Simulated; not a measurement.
**SiH₃ (doublet): correlated methods under varied settings at distance H1–H2 along a hydrogen transfer = 0.693 Å**

Aim: run SiH₃ (doublet) at one geometry under a spread of methods and options, and see what each costs and gives.

The runs use an electronic-structure code, Gaussian basis; the settings change from run to run.

7 further runs of the same task are left out: 1 for a mislabelled method, 6 that didn't finish.

## 1. The system

The geometry derives from fragments relaxed apart (PBE0/def2-TZVP) and kept rigid, so it is no stationary point. A hydrogen atom is moved between rigid fragments.

4 atoms, charge 0, spin multiplicity 2.

Atoms are counted from 1 here; the program's logs count them from 0.

Bond lengths: H1–H2 0.693 Å, Si3–H4 1.532 Å.

As a file:

```xyz
4
charge 0, multiplicity 2
H    -2.39574    0.04794    0.00000
H    -1.70274    0.04794    0.00000
Si    0.12826    0.04794    0.00000
H     0.52469   -1.43158    0.00000
```

## 2. CCSD on ROHF/6-31G

in.yaml reads:

```yaml
crystal:
  periodic: [false, false, false]
  atoms:
    - {symbol: H, position_ang: [-2.395743, 0.047936, 0.000000]}
    - {symbol: H, position_ang: [-1.702743, 0.047936, 0.000000]}
    - {symbol: Si, position_ang: [0.128257, 0.047936, 0.000000]}
    - {symbol: H, position_ang: [0.524692, -1.431577, 0.000000]}
basis:
  gaussian: {orbitals: 6-31G}
magnetization: {spin_polarized: false, initial_magnetization: 1}
correlation: {method: ccsd, electrons: valence}
```

On the command line:

```sh
$ dft run in.yaml --threads 1 --pin off --events-out ev --progress --plain --max-ram 2393MiB
```

Log, cut to the lines that bear on the results:

```text
Functional definition: HF
  name "HF"
  cite "Fock, Z. Phys. 61, 126 (1930) doi:10.1007/BF01340294"
  parent pbe
[...]
236 factors; integrals over basis functions are off by at most 1.0e-3 eV
[...]
mean field -7904.77255498 eV, -290.4950333481 hartree, gradient 1.0e-6 eV, S^2 0.750000; 7 other end points of the search recorded, 0 dependent functions left out
[...]
determinant -7904.77255498 eV, -290.4950333481 hartree, with singles and doubles -7906.73998121 eV, -290.5673349287 hartree
determinant -7903.97685013 eV, -290.4657917343 hartree, with singles and doubles -7905.99645177 eV, -290.5400107257 hartree
determinant -7901.57129202 eV, -290.3773891043 hartree, with singles and doubles -7903.59461313 eV, -290.4517447836 hartree
5 core orbitals not correlated: weight in the atoms' cores, before any rotation towards them, 1.000 or more for the frozen orbitals, at most 0.000 for the correlated occupied ones
reference -7904.77255498 eV, -290.4950333481 hartree; 4, 3 occupied and 10, 11 virtual orbitals, 236 factors
second order -1.35858023 eV of doubles, -0.02186850 eV of singles
cycle   1  -1.96739954 eV  change    2.7e-5 eV  update   3.6e-4
[...]
cycle   8  -1.96741578 eV  change    5.3e-6 eV  update   3.1e-6
Total energy: -7906.73997076 eV, -290.5673345446 hartree
```

Run time: 0.39 s. Hardware: 1 thread of Intel Xeon Platinum 8375C at 2.90GHz, shared host.

From the report: correlation -1.9674 eV; T1 0.014; largest double amplitude 0.08.

## 3. MRCISD+Q(relaxed)(7,6)/def2-mTZVP

in.yaml, as its differences from that of step 2:

```diff
@@ -8,4 +8,4 @@
 basis:
-  gaussian: {orbitals: 6-31G}
+  gaussian: {orbitals: def2-mTZVP, fitting: {mean_field: def2-universal-jkfit}}
 magnetization: {spin_polarized: false, initial_magnetization: 1}
-correlation: {method: ccsd, electrons: valence}
+correlation: {method: fic_mrcisd_q_relaxed, electrons: outside_noble_gas, active_space: {window: {electrons: 7, orbitals: 6}}}
```

The command is unchanged.

Log, cut to the lines that bear on the results:

```text
Functional definition: HF
  name "HF"
  cite "Fock, Z. Phys. 61, 126 (1930) doi:10.1007/BF01340294"
  parent pbe
[...]
182 factors; integrals over basis functions are off by at most 7.3e-1 eV
[...]
mean field -7905.72631006 eV, -290.5300832008 hartree, gradient 2.9e-6 eV, S^2 0.750000; 6 other end points of the search recorded, 0 dependent functions left out
reference -7905.72631006 eV, -290.5300832008 hartree; 9, 8 occupied and 22, 23 virtual orbitals, 182 factors
state -7906.68458033 eV, -290.5652989839 hartree
contracted CI cycle   1: correlation 0.00000000 eV, 0.0000000000 hartree, residual 9.50e0 eV
contracted CI cycle   2: correlation -1.69041979 eV, -0.0621217813 hartree, residual 2.73e0 eV
contracted CI cycle   3: correlation -1.82043845 eV, -0.0668998789 hartree, residual 1.15e0 eV
contracted CI cycle   4: correlation -1.84858540 eV, -0.0679342604 hartree, residual 6.25e-1 eV
[...]
contracted CI cycle   4: correlation -1.96278434 eV, -0.0721309941 hartree, residual 3.34e-1 eV
contracted CI cycle   5: correlation -1.96487667 eV, -0.0722078857 hartree, residual 1.24e-1 eV
contracted CI cycle   6: correlation -1.96518013 eV, -0.0722190377 hartree, residual 4.73e-2 eV
contracted CI cycle   7: correlation -1.96522781 eV, -0.0722207899 hartree, residual 2.06e-2 eV
contracted CI cycle   8: correlation -1.96523653 eV, -0.0722211104 hartree, residual 9.02e-3 eV
contracted CI cycle   9: correlation -1.96523838 eV, -0.0722211783 hartree, residual 4.05e-3 eV
contracted CI cycle  10: correlation -1.96523875 eV, -0.0722211919 hartree, residual 1.69e-3 eV
contracted CI cycle  11: correlation -1.96523883 eV, -0.0722211948 hartree, residual 9.34e-4 eV
state -7906.58036046 eV, -290.5614689743 hartree; corrected -7908.63699145 eV, -290.6370487691 hartree
state -7906.68458033 eV, -290.5652989839 hartree; corrected -7908.64433470 eV, -290.6373186287 hartree
Total energy: -7908.64433470 eV, -290.6373186287 hartree
```

Run time: 1.7 s. Hardware: 1 thread of Intel Xeon Platinum 8375C at 2.90GHz, shared host.

From the report: 150 determinants; active occupations 2.00, 1.98, 1.97, 1.00, 0.03, 0.02.

## 4. BCCD(T) on UHF/cc-pVDZ

in.yaml reads:

```yaml
crystal:
  periodic: [false, false, false]
  atoms:
    - {symbol: H, position_ang: [-2.395743, 0.047936, 0.000000]}
    - {symbol: H, position_ang: [-1.702743, 0.047936, 0.000000]}
    - {symbol: Si, position_ang: [0.128257, 0.047936, 0.000000]}
    - {symbol: H, position_ang: [0.524692, -1.431577, 0.000000]}
basis:
  gaussian: {orbitals: cc-pVDZ, fitting: {mean_field: def2-universal-jkfit}}
magnetization: {spin_polarized: true, initial_magnetization: 1}
correlation: {method: bccd_t, electrons: valence}
```

Launched as before.

Log, cut to the lines that bear on the results:

```text
Functional definition: HF
  name "HF"
  cite "Fock, Z. Phys. 61, 126 (1930) doi:10.1007/BF01340294"
  parent pbe
[...]
182 factors; integrals over basis functions are off by at most 4.0e-1 eV
[...]
mean field -7905.84297175 eV, -290.5343704392 hartree, gradient 1.1e-6 eV, S^2 0.780065; 13 other end points of the search recorded, 0 dependent functions left out
determinant -7905.84297175 eV, -290.5343704392 hartree, with singles and doubles -7909.31540379 eV, -290.6619799627 hartree
determinant -7905.10859611 eV, -290.5073826320 hartree, with singles and doubles -7908.65097966 eV, -290.6375628262 hartree
determinant -7903.13881577 eV, -290.4349945397 hartree, with singles and doubles -7906.47678199 eV, -290.5576625357 hartree
determinant -7903.10733027 eV, -290.4338374690 hartree, with singles and doubles -7906.60562777 eV, -290.5623975307 hartree
determinant -7903.02060496 eV, -290.4306503725 hartree, with singles and doubles -7906.34664480 eV, -290.5528800820 hartree
determinant -7902.58640898 eV, -290.4146939645 hartree, with singles and doubles -7906.08600200 eV, -290.5433016360 hartree
5 core orbitals not correlated: weight in the atoms' cores, before any rotation towards them, 1.000 or more for the frozen orbitals, at most 0.000 for the correlated occupied ones
reference -7905.84297175 eV, -290.5343704392 hartree; 4, 3 occupied and 24, 25 virtual orbitals, 182 factors
second order -2.61423177 eV of doubles, -0.00000000 eV of singles
cycle   1  -3.47294907 eV  change   -5.2e-4 eV  update   5.2e-3
[...]
cycle  10  -3.47002982 eV  change   -7.0e-8 eV  update   7.5e-6
perturbative correction -0.06774154 eV, -0.0024894555 hartree
Total energy: -7909.38074311 eV, -290.6643811386 hartree
```

Run time: 1.2 s. Hardware: 1 thread of Intel Xeon Platinum 8375C at 2.90GHz, shared host.

From the report: ⟨S²⟩ of the determinant 0.780 (pure doublet: 0.75); correlation -3.5378 eV; largest double amplitude 0.07.

## 5. CCSD/aug-cc-pVDZ

in.yaml reads:

```yaml
crystal:
  periodic: [false, false, false]
  atoms:
    - {symbol: H, position_ang: [-2.395743, 0.047936, 0.000000]}
    - {symbol: H, position_ang: [-1.702743, 0.047936, 0.000000]}
    - {symbol: Si, position_ang: [0.128257, 0.047936, 0.000000]}
    - {symbol: H, position_ang: [0.524692, -1.431577, 0.000000]}
basis:
  gaussian: {orbitals: aug-cc-pVDZ}
magnetization: {spin_polarized: false, initial_magnetization: 1}
hamiltonian: {xc: {name: B3LYP}, pseudopotentials: {relativity: none}}
correlation: {method: ccsd, electrons: all}
scf: {omitted_lower_state_checks: [cluster_reference]}
```

The command is unchanged.

Log, cut to the lines that bear on the results:

```text
Functional definition: B3LYP
  name "B3LYP"
  cite "Stephens, Devlin, Chabalowski & Frisch, J. Phys. Chem. 98, 11623 (1994) doi:10.1021/j100096a001"
  cite "Becke, Phys. Rev. A 38, 3098 (1988) doi:10.1103/PhysRevA.38.3098"
  cite "Lee, Yang & Parr, Phys. Rev. B 37, 785 (1988) doi:10.1103/PhysRevB.37.785"
  cite "Vosko, Wilk & Nusair, Can. J. Phys. 58, 1200 (1980) doi:10.1139/p80-159"
[...]
529 factors; integrals over basis functions are off by at most 9.1e-4 eV
[...]
mean field -7923.06482809 eV, -291.1672619862 hartree, gradient 3.2e-7 eV, S^2 0.750000; 2 other end points of the search recorded, 0 dependent functions left out
reference -7905.56988131 eV, -290.5243345504 hartree; 9, 8 occupied and 45, 46 virtual orbitals, 529 factors
second order -3.16920692 eV of doubles, -0.21362273 eV of singles
cycle   1  -3.91910714 eV  change   -5.4e-1 eV  update   6.0e-2
[...]
cycle  11  -4.13856661 eV  change   -4.2e-6 eV  update   1.9e-5
Total energy: -7909.70844792 eV, -290.6764240682 hartree
Checks for a lower state left out: cluster_reference
```

It took 3 s on 1 thread of Intel Xeon Platinum 8375C at 2.90GHz, shared host.

From the report: correlation -4.1386 eV; T1 0.014; largest double amplitude 0.04. The orbitals are Kohn-Sham ones, so correlation energy and T1 don't compare with those on Hartree-Fock orbitals.

## 6. CISD/cc-pVDZ

in.yaml reads:

```yaml
crystal:
  periodic: [false, false, false]
  atoms:
    - {symbol: H, position_ang: [-2.395743, 0.047936, 0.000000]}
    - {symbol: H, position_ang: [-1.702743, 0.047936, 0.000000]}
    - {symbol: Si, position_ang: [0.128257, 0.047936, 0.000000]}
    - {symbol: H, position_ang: [0.524692, -1.431577, 0.000000]}
basis:
  gaussian: {orbitals: cc-pVDZ}
magnetization: {spin_polarized: false, initial_magnetization: 1}
hamiltonian: {pseudopotentials: {relativity: none}}
correlation: {active_space: {ras: {orbitals: [3, 1, 24], electrons: 7, max_holes: 2, max_particles: 2}, fixed_orbitals: true}}
output: {forces: true}
```

Same command.

Log, cut to the lines that bear on the results:

```text
Functional definition: HF
  name "HF"
  cite "Fock, Z. Phys. 61, 126 (1930) doi:10.1007/BF01340294"
  parent pbe
[...]
313 factors; integrals over basis functions are off by at most 1.2e-3 eV
[...]
mean field -7905.72100514 eV, -290.5298882488 hartree, gradient 1.5e-6 eV, S^2 0.750000; 6 other end points of the search recorded, 0 dependent functions left out
reference -7905.72100514 eV, -290.5298882488 hartree; 9, 8 occupied and 24, 25 virtual orbitals, 313 factors
state -7909.14797336 eV, -290.6558270079 hartree
[...]
Total energy: -7909.14797336 eV, -290.6558270079 hartree
Atom 0 at    -2.395743     0.047936     0.000000 Å, force    -3.360802    -0.292480    -0.000000 eV/Å
Atom 1 at    -1.702743     0.047936     0.000000 Å, force     2.140651     0.067376     0.000000 eV/Å
Atom 2 at     0.128257     0.047936     0.000000 Å, force     1.582380     0.424208     0.000000 eV/Å
Atom 3 at     0.524692    -1.431577     0.000000 Å, force    -0.362229    -0.199104    -0.000000 eV/Å
Dipole moment:    -0.220220    -0.036535    -0.000000 e Å
```

Wall time 0.84 s (1 thread of Intel Xeon Platinum 8375C at 2.90GHz, shared host).

From the report: 8,053 determinants.

## 7. CISD/pcseg-2

in.yaml reads:

```yaml
crystal:
  periodic: [false, false, false]
  atoms:
    - {symbol: H, position_ang: [-2.395743, 0.047936, 0.000000]}
    - {symbol: H, position_ang: [-1.702743, 0.047936, 0.000000]}
    - {symbol: Si, position_ang: [0.128257, 0.047936, 0.000000]}
    - {symbol: H, position_ang: [0.524692, -1.431577, 0.000000]}
basis:
  gaussian: {orbitals: pcseg-2}
magnetization: {spin_polarized: false, initial_magnetization: 1}
correlation: {active_space: {ras: {orbitals: [3, 1, 67], electrons: 7, max_holes: 2, max_particles: 2}, fixed_orbitals: true}}
accuracy: high
scf: {lower_state_search: off}
```

Same command.

Log:

```text
Functional definition: HF
  name "HF"
  cite "Fock, Z. Phys. 61, 126 (1930) doi:10.1007/BF01340294"
  parent pbe
  exchange = exact_x
  correlation = 0
these checks for a lower state are left out or cut short: stability, starts, cluster_reference, orbital_swaps, neighbouring_geometries, increment
1148 factors; integrals over basis functions are off by at most 3.7e-9 eV
mean field evaluation 1: about -7905.3484 eV, gradient 9.1e0 eV
mean field evaluation 2: about -7905.3493 eV, gradient 9.1e0 eV
mean field evaluation 4: about -7905.9339 eV, gradient 5.8e-1 eV
mean field evaluation 8: about -7905.9361 eV, gradient 1.1e-3 eV
mean field -7905.93613324 eV, -290.5377940604 hartree, gradient 4.9e-8 eV, S^2 0.750000; 0 other end points of the search recorded, 0 dependent functions left out
reference -7905.93613324 eV, -290.5377940604 hartree; 9, 8 occupied and 67, 68 virtual orbitals, 1148 factors
state -7909.75543664 eV, -290.6781508718 hartree
Total energy: -7909.75543664 eV, -290.6781508718 hartree
Checks for a lower state left out: stability, starts, cluster_reference, orbital_swaps, neighbouring_geometries, increment
```

Run time: 4.2 s. Hardware: 1 thread of Intel Xeon Platinum 8375C at 2.90GHz, shared host; peak memory 0.25 GiB.

From the report: 58,741 determinants.

## 8. CCSDTQ on UHF/STO-3G

in.yaml reads:

```yaml
crystal:
  periodic: [false, false, false]
  atoms:
    - {symbol: H, position_ang: [-2.395743, 0.047936, 0.000000]}
    - {symbol: H, position_ang: [-1.702743, 0.047936, 0.000000]}
    - {symbol: Si, position_ang: [0.128257, 0.047936, 0.000000]}
    - {symbol: H, position_ang: [0.524692, -1.431577, 0.000000]}
basis:
  gaussian: {orbitals: STO-3G}
magnetization: {spin_polarized: true, initial_magnetization: 1}
correlation: {method: ccsdtq, electrons: valence}
output: {forces: true}
```

Same command.

Log, cut to the lines that bear on the results:

```text
Functional definition: HF
  name "HF"
  cite "Fock, Z. Phys. 61, 126 (1930) doi:10.1007/BF01340294"
  parent pbe
[...]
177 factors; integrals over basis functions are off by at most 3.1e-8 eV
[...]
mean field -7813.85122870 eV, -287.1537362362 hartree, gradient 1.3e-6 eV, S^2 0.754245; 8 other end points of the search recorded, 0 dependent functions left out
determinant -7813.85122870 eV, -287.1537362362 hartree, with singles and doubles -7815.29560096 eV, -287.2068159376 hartree
determinant -7813.49357740 eV, -287.1405927933 hartree, with singles and doubles -7814.93252632 eV, -287.1934731907 hartree
determinant -7813.85122870 eV, -287.1537362362 hartree, with singles and doubles -7815.29583529 eV, -287.2068245493 hartree
determinant -7813.49357740 eV, -287.1405927933 hartree, with singles and doubles -7814.93275671 eV, -287.1934816576 hartree
5 core orbitals not correlated: weight in the atoms' cores, before any rotation towards them, 1.000 or more for the frozen orbitals, at most 0.000 for the correlated occupied ones
reference -7813.85122870 eV, -287.1537362362 hartree; 4, 3 occupied and 3, 4 virtual orbitals, 177 factors
second order -0.92022459 eV of doubles, -0.00000000 eV of singles
cycle   1  -1.23746502 eV  change   -3.2e-1 eV  update   5.2e-2
[...]
cycle  17  -1.44891578 eV  change    1.3e-7 eV  update   9.8e-8
[...]
Total energy: -7815.30014449 eV, -287.2069829092 hartree
Atom 0 at    -2.395743     0.047936     0.000000 Å, force    -3.082369    -0.263317    -0.000000 eV/Å
Atom 1 at    -1.702743     0.047936     0.000000 Å, force     1.261826     0.158900     0.000000 eV/Å
Atom 2 at     0.128257     0.047936     0.000000 Å, force     2.211617    -0.412527     0.000000 eV/Å
Atom 3 at     0.524692    -1.431577     0.000000 Å, force    -0.391075     0.516944     0.000000 eV/Å
Dipole moment:    -0.067532     0.033254     0.000000 e Å
```

Wall time 32 s (1 thread of Intel Xeon Platinum 8375C at 2.90GHz, shared host).

From the report: ⟨S²⟩ of the determinant 0.754 (pure doublet: 0.75); correlation -1.4489 eV; T1 0.007; largest double amplitude 0.10.

## 9. All runs side by side

Where basis and cores are those of an earlier FCI/6-31G run (-7906.7634 eV), and the state is the same kind, the miss against it is given.

| level | correlated | functions | energy (eV) | from FCI (meV) | time |
| --- | --- | --- | --- | --- | --- |
| CCSD on ROHF/6-31G | valence | 19 | -7906.7400 | 23.4 | 0.39 s |
| MRCISD+Q(relaxed)(7,6)/def2-mTZVP | outside noble gas | 31 | -7908.6443 |  | 1.7 s |
| BCCD(T) on UHF/cc-pVDZ | valence | 33 | -7909.3807 |  | 1.2 s |
| CCSD/aug-cc-pVDZ (on B3LYP orbitals) | all | 54 | -7909.7084 |  | 3 s |
| CISD/cc-pVDZ | outside noble gas | 33 | -7909.1480 |  | 0.84 s |
| CISD/pcseg-2 | outside noble gas | 76 | -7909.7554 |  | 4.2 s |
| CCSDTQ on UHF/STO-3G | valence | 12 | -7815.3001 |  | 32 s |

## 10. Summary of results

```
quantity                       value
    runs                           7
quickest  CCSD on ROHF/6-31G, 0.39 s
 slowest  CCSDTQ on UHF/STO-3G, 32 s
```

What this shows: Total energies in different bases, with other cores or another treatment of relativity can't be set against each other. CCSDTQ on UHF/STO-3G took 81 times as long as CCSD on ROHF/6-31G; the jobs differ in more than the method.
